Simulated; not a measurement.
# Si2 (triplet): one geometry, many settings at distance Si1–Si2 = 2.735 Å

Aim: run Si2 (triplet) at one geometry under a spread of methods and options, and see what each costs and gives.

Program: an electronic-structure code, Gaussian basis. Level of theory: the settings change from run to run. These are calculated values, not measurements.

24 further runs of the same task are left out: 1 for a mislabelled method, 20 that didn't finish, 3 set aside as unsound or not needed.

## 1. What is computed

The geometry derives from a PBE0/def2-TZVP stationary point (not a proven minimum). One bond is set to the value named and the two fragments are kept rigid.

2 atoms, charge 0, spin multiplicity 3.

Atoms are counted from 1 here; the program's logs count them from 0.

No contacts short enough for the rule that draws bonds.

## 2. CCSD(T)/cc-pVDZ

in.yaml reads:

```yaml
crystal:
  periodic: [false, false, false]
  atoms:
    - {symbol: Si, position_ang: [0.000000, 0.000000, 0.000000]}
    - {symbol: Si, position_ang: [0.000000, 0.000000, 2.735000]}
basis:
  gaussian: {orbitals: cc-pVDZ}
magnetization: {spin_polarized: true, initial_magnetization: 2}
hamiltonian: {xc: {name: PBE}}
correlation: {method: ccsd_t, electrons: outside_noble_gas, diis_vectors: 2}
scf: {lower_state_search: off}
```

The run is started by

```console
dft run in.yaml --threads 1 --pin off --events-out ev --progress --plain --max-ram 2393MiB
```

The log of the run, cut to the lines that bear on the results:

```text
Functional definition: PBE
  name "PBE"
  cite "Perdew, Burke & Ernzerhof, Phys. Rev. Lett. 77, 3865 (1996) doi:10.1103/PhysRevLett.77.3865"
  parent pbe
[...]
370 factors; integrals over basis functions are off by at most 1.3e-3 eV
[...]
mean field -15742.89649994 eV, -578.5407754542 hartree, gradient 4.9e-6 eV, S^2 2.004540; 0 other end points of the search recorded, 0 dependent functions left out
10 core orbitals not correlated: weight in the atoms' cores, before any rotation towards them, 1.000 or more for the frozen orbitals, at most 0.000 for the correlated occupied ones
reference -15719.99404420 eV, -577.6991257297 hartree; 5, 3 occupied and 21, 23 virtual orbitals, 370 factors
second order -4.32114134 eV of doubles, -0.23549619 eV of singles
cycle   1  -4.75951242 eV  change   -3.4e-1 eV  update   8.4e-2
[...]
cycle  12  -5.04397209 eV  change   -4.0e-6 eV  update   5.7e-6
perturbative correction -0.33680500 eV, -0.0123773555 hartree
WARN: these amplitudes may be one of several solutions (largest doubles amplitude 0.15, level shift 0.45 eV)
Total energy: -15725.37482130 eV, -577.8968656407 hartree
Checks for a lower state left out: stability, starts, cluster_reference, orbital_swaps, neighbouring_geometries, increment
```

Run time: 0.72 s. Hardware: 1 thread of Arm Neoverse V1, shared host.

From the report: ⟨S²⟩ of the determinant 2.005 (pure triplet: 2.00); correlation -5.3808 eV; T1 0.016; largest double amplitude 0.15. The orbitals are Kohn-Sham ones, so correlation energy and T1 don't compare with those on Hartree-Fock orbitals. The report flags that the cluster equations may have other roots.

## 3. HF/6-31++G**

in.yaml reads:

```yaml
crystal:
  periodic: [false, false, false]
  atoms:
    - {symbol: Si, position_ang: [0.000000, 0.000000, 0.000000]}
    - {symbol: Si, position_ang: [0.000000, 0.000000, 2.735000]}
basis:
  gaussian: {orbitals: "6-31++G**"}
magnetization: {spin_polarized: false, initial_magnetization: 2}
hamiltonian: {xc: hf}
accuracy: high
scf: {lower_state_search: off}
output: {orbitals: {seedname: orbitals}}
```

Same command.

The log of the run, cut to the lines that bear on the results:

```text
Functional definition: HF
  name "HF"
  cite "Fock, Z. Phys. 61, 126 (1930) doi:10.1007/BF01340294"
  parent pbe
[...]
733 factors; integrals over basis functions are off by at most 3.5e-9 eV
[...]
mean field -15719.30056685 eV, -577.6736409072 hartree, gradient 8.6e-9 eV, S^2 2.000000; 0 other end points of the search recorded, 0 dependent functions left out
reference -15719.30056685 eV, -577.6736409072 hartree; 15, 13 occupied and 31, 33 virtual orbitals, 733 factors
Total energy: -15719.30056685 eV, -577.6736409072 hartree
Checks for a lower state left out: stability, starts, cluster_reference, orbital_swaps, neighbouring_geometries, increment
```

Wall time 0.45 s (1 thread of Arm Neoverse V1, shared host).

## 4. MRCISD+Q(2,3)/6-31G

in.yaml reads:

```yaml
crystal:
  periodic: [false, false, false]
  atoms:
    - {symbol: Si, position_ang: [0.000000, 0.000000, 0.000000]}
    - {symbol: Si, position_ang: [0.000000, 0.000000, 2.735000]}
basis:
  gaussian: {orbitals: 6-31G}
magnetization: {spin_polarized: false, initial_magnetization: 2}
correlation: {method: fic_mrcisd_q, electrons: outside_noble_gas, active_space: {window: {electrons: 2, orbitals: 3}}}
```

The command is unchanged.

The log of the run, cut to the lines that bear on the results:

```text
Functional definition: HF
  name "HF"
  cite "Fock, Z. Phys. 61, 126 (1930) doi:10.1007/BF01340294"
  parent pbe
[...]
280 factors; integrals over basis functions are off by at most 2.1e-4 eV
[...]
mean field -15719.08412329 eV, -577.6656867531 hartree, gradient 1.6e-6 eV, S^2 2.000000; 19 other end points of the search recorded, 0 dependent functions left out
reference -15718.81924414 eV, -577.6559526239 hartree; 15, 13 occupied and 11, 13 virtual orbitals, 280 factors
state -15719.08412329 eV, -577.6656867531 hartree
contracted CI cycle   1: correlation 0.00000000 eV, 0.0000000000 hartree, residual 7.37e0 eV
contracted CI cycle   2: correlation -2.01920972 eV, -0.0742045887 hartree, residual 1.79e0 eV
contracted CI cycle   3: correlation -2.19565080 eV, -0.0806886785 hartree, residual 6.65e-1 eV
contracted CI cycle   4: correlation -2.22377483 eV, -0.0817222178 hartree, residual 3.12e-1 eV
contracted CI cycle   5: correlation -2.23162880 eV, -0.0820108457 hartree, residual 1.91e-1 eV
contracted CI cycle   6: correlation -2.23364565 eV, -0.0820849635 hartree, residual 8.16e-2 eV
contracted CI cycle   7: correlation -2.23394631 eV, -0.0820960128 hartree, residual 2.72e-2 eV
contracted CI cycle   8: correlation -2.23398040 eV, -0.0820972655 hartree, residual 9.69e-3 eV
contracted CI cycle   9: correlation -2.23398603 eV, -0.0820974722 hartree, residual 4.66e-3 eV
contracted CI cycle  10: correlation -2.23398759 eV, -0.0820975298 hartree, residual 2.55e-3 eV
contracted CI cycle  11: correlation -2.23398797 eV, -0.0820975438 hartree, residual 1.08e-3 eV
state -15719.08412329 eV, -577.6656867531 hartree; corrected -15721.63999205 eV, -577.7596131977 hartree
WARN: 1 active orbitals are nearly empty or full. The corrections depend on them more than the energy does, and are more stable in an active space without them
Total energy: -15721.63999205 eV, -577.7596131977 hartree
```

Run time: 1.4 s. Hardware: 1 thread of Arm Neoverse V1, shared host.

From the report: 9 determinants; active occupations 1.00, 1.00, 0.00. The report marks this result as in doubt.

## 5. CCSD(T) on ROHF/cc-pVDZ

in.yaml reads:

```yaml
crystal:
  periodic: [false, false, false]
  atoms:
    - {symbol: Si, position_ang: [0.000000, 0.000000, 0.000000]}
    - {symbol: Si, position_ang: [0.000000, 0.000000, 2.735000]}
basis:
  gaussian: {orbitals: cc-pVDZ}
magnetization: {spin_polarized: false, initial_magnetization: 2}
correlation: {method: ccsd_t, electrons: outside_noble_gas, diis_vectors: 12}
scf: {lower_state_search: light}
output: {forces: true}
```

Same command.

The log of the run, cut to the lines that bear on the results:

```text
Functional definition: HF
  name "HF"
  cite "Fock, Z. Phys. 61, 126 (1930) doi:10.1007/BF01340294"
  parent pbe
[...]
370 factors; integrals over basis functions are off by at most 1.3e-3 eV
[...]
mean field -15720.56374254 eV, -577.7200617574 hartree, gradient 1.8e-6 eV, S^2 2.000000; 24 other end points of the search recorded, 0 dependent functions left out
[...]
determinant -15720.56374254 eV, -577.7200617574 hartree, with singles and doubles -15725.17508112 eV, -577.8895253246 hartree
determinant -15720.36890634 eV, -577.7129016592 hartree, with singles and doubles -15725.18861325 eV, -577.8900226211 hartree
determinant -15719.88727089 eV, -577.6952018829 hartree, with singles and doubles -15724.18099846 eV, -577.8529934609 hartree
determinant -15719.61305233 eV, -577.6851245367 hartree, with singles and doubles -15724.69048395 eV, -577.8717167072 hartree
[...]
determinant -15719.41200741 eV, -577.6777362723 hartree, with singles and doubles -15724.72002041 eV, -577.8728021519 hartree
10 core orbitals not correlated: weight in the atoms' cores, before any rotation towards them, 1.000 or more for the frozen orbitals, at most 0.000 for the correlated occupied ones
reference -15720.36890634 eV, -577.7129016592 hartree; 5, 3 occupied and 21, 23 virtual orbitals, 370 factors
second order -3.96186812 eV of doubles, -0.03991508 eV of singles
cycle   1  -4.81960368 eV  change   -2.7e-6 eV  update   1.7e-6
cycle   2  -4.81960660 eV  change   -2.9e-6 eV  update   9.1e-7
perturbative correction -0.31170343 eV, -0.0114548898 hartree
[...]
Total energy: -15725.50021637 eV, -577.9014738248 hartree
Atom 0 at     0.000000     0.000000     0.000000 Å, force     0.000000     0.000000     2.422461 eV/Å
Atom 1 at     0.000000     0.000000     2.735000 Å, force    -0.000000    -0.000000    -2.422461 eV/Å
Dipole moment:     0.000000    -0.000000     0.000000 e Å
```

It took 7 s on 1 thread of Arm Neoverse V1, shared host.

From the report: correlation -5.1313 eV; T1 0.024; largest double amplitude 0.15.

## 6. BCCD(T) on UHF/cc-pVDZ

in.yaml reads:

```yaml
crystal:
  periodic: [false, false, false]
  atoms:
    - {symbol: Si, position_ang: [0.000000, 0.000000, 0.000000]}
    - {symbol: Si, position_ang: [0.000000, 0.000000, 2.735000]}
basis:
  gaussian: {orbitals: cc-pVDZ, point_charges: [{charge: 1.00, position_ang: [4.076, 0.904, 0.929]}]}
magnetization: {spin_polarized: true, initial_magnetization: 2}
correlation: {method: bccd_t, electrons: outside_noble_gas}
output: {forces: true}
```

The command is unchanged.

The log of the run, cut to the lines that bear on the results:

```text
Functional definition: HF
  name "HF"
  cite "Fock, Z. Phys. 61, 126 (1930) doi:10.1007/BF01340294"
  parent pbe
[...]
370 factors; integrals over basis functions are off by at most 1.3e-3 eV
[...]
mean field -15720.99956214 eV, -577.7360778324 hartree, gradient 8.3e-6 eV, S^2 2.899886; 46 other end points of the search recorded, 0 dependent functions left out
determinant -15720.99956214 eV, -577.7360778324 hartree, with singles and doubles -15725.03556857 eV, -577.8843983330 hartree
determinant -15720.94529275 eV, -577.7340834692 hartree, with singles and doubles -15725.02419711 eV, -577.8839804397 hartree
determinant -15720.85372322 eV, -577.7307183508 hartree, with singles and doubles -15725.12424462 eV, -577.8876571177 hartree
determinant -15720.84794139 eV, -577.7305058726 hartree, with singles and doubles -15725.12356418 eV, -577.8876321120 hartree
[...]
determinant -15719.63435028 eV, -577.6859072218 hartree, with singles and doubles -15724.81396583 eV, -577.8762545826 hartree
10 core orbitals not correlated: weight in the atoms' cores, before any rotation towards them, 1.000 or more for the frozen orbitals, at most 0.000 for the correlated occupied ones
reference -15720.51344497 eV, -577.7182133560 hartree; 5, 3 occupied and 21, 23 virtual orbitals, 370 factors
second order -3.87484142 eV of doubles, -0.00000000 eV of singles
cycle   1  -4.71896202 eV  change    2.1e-2 eV  update   1.7e-2
[...]
cycle  26  -4.72156563 eV  change    2.2e-7 eV  update   7.8e-7
perturbative correction -0.32038959 eV, -0.0117741003 hartree
[...]
Total energy: -15725.55540020 eV, -577.9035017929 hartree
Atom 0 at     0.000000     0.000000     0.000000 Å, force     0.072976     0.016185     2.349703 eV/Å
Atom 1 at     0.000000     0.000000     2.735000 Å, force     0.003342     0.000741    -2.334551 eV/Å
Dipole moment:    -0.243302    -0.053961     0.096460 e Å
```

Wall time 17 s (1 thread of Arm Neoverse V1, shared host).

From the report: ⟨S²⟩ of the determinant 2.015 (pure triplet: 2.00); correlation -5.0420 eV; largest double amplitude 0.14.

## 7. CCSD on ROHF/cc-pVDZ

in.yaml reads:

```yaml
crystal:
  periodic: [false, false, false]
  atoms:
    - {symbol: Si, position_ang: [0.000000, 0.000000, 0.000000]}
    - {symbol: Si, position_ang: [0.000000, 0.000000, 2.735000]}
basis:
  gaussian: {orbitals: cc-pVDZ}
magnetization: {spin_polarized: false, initial_magnetization: 2}
correlation: {method: ccsd, electrons: all}
```

Launched as before.

The log of the run, cut to the lines that bear on the results:

```text
Functional definition: HF
  name "HF"
  cite "Fock, Z. Phys. 61, 126 (1930) doi:10.1007/BF01340294"
  parent pbe
[...]
370 factors; integrals over basis functions are off by at most 1.3e-3 eV
[...]
mean field -15720.56374254 eV, -577.7200617574 hartree, gradient 1.8e-6 eV, S^2 2.000000; 24 other end points of the search recorded, 0 dependent functions left out
[...]
determinant -15720.56374254 eV, -577.7200617574 hartree, with singles and doubles -15725.45790181 eV, -577.8999187933 hartree
determinant -15720.36890634 eV, -577.7129016592 hartree, with singles and doubles -15725.47116733 eV, -577.9004062923 hartree
determinant -15719.88727089 eV, -577.6952018829 hartree, with singles and doubles -15724.46209101 eV, -577.8633234215 hartree
determinant -15719.61305233 eV, -577.6851245367 hartree, with singles and doubles -15724.97082351 eV, -577.8820189958 hartree
[...]
determinant -15717.47311898 eV, -577.6064834364 hartree, with singles and doubles -15723.43632882 eV, -577.8256273561 hartree
determinant -15717.37030216 eV, -577.6027049882 hartree, with singles and doubles -15722.63474623 eV, -577.7961697395 hartree
determinant -15720.56374254 eV, -577.7200617574 hartree, with singles and doubles -15725.46540889 eV, -577.9001946736 hartree
determinant -15720.36890634 eV, -577.7129016592 hartree, with singles and doubles -15725.47098147 eV, -577.9003994621 hartree
determinant -15719.61305233 eV, -577.6851245367 hartree, with singles and doubles -15725.00131758 eV, -577.8831396322 hartree
determinant -15719.41200741 eV, -577.6777362723 hartree, with singles and doubles -15725.00017341 eV, -577.8830975849 hartree
reference -15720.36890634 eV, -577.7129016592 hartree; 15, 13 occupied and 21, 23 virtual orbitals, 370 factors
second order -4.27270186 eV of doubles, -0.03999883 eV of singles
cycle   1  -5.10207771 eV  change   -2.6e-6 eV  update   1.7e-6
Total energy: -15725.47098405 eV, -577.9003995568 hartree
```

It took 15 s on 1 thread of Arm Neoverse V1, shared host.

From the report: correlation -5.1021 eV; T1 0.013; largest double amplitude 0.15.

## 8. All runs side by side

 † marks a result that the program doubts.

```csv
level,correlated,functions,energy (eV),time
CCSD(T)/cc-pVDZ (on PBE orbitals) †,outside noble gas,36,-15725.3748,0.72 s
HF/6-31++G**,,46,-15719.3006,0.45 s
"MRCISD+Q(2,3)/6-31G †",outside noble gas,26,-15721.6400,1.4 s
CCSD(T) on ROHF/cc-pVDZ,outside noble gas,36,-15725.5002,7 s
BCCD(T) on UHF/cc-pVDZ (beside a point charge),outside noble gas,36,-15725.5554,17 s
CCSD on ROHF/cc-pVDZ,all,36,-15725.4710,15 s
```

## 9. Summary of results

| quantity | value |
| --- | --- |
| runs | 6 |
| quickest | HF/6-31++G**, 0.45 s |
| slowest | BCCD(T) on UHF/cc-pVDZ (beside a point charge), 17 s |

**Reading.** Total energies in different bases, with other cores or another treatment of relativity can't be set against each other. BCCD(T) on UHF/cc-pVDZ (beside a point charge) took 38 times as long as HF/6-31++G**; the jobs differ in more than the method.
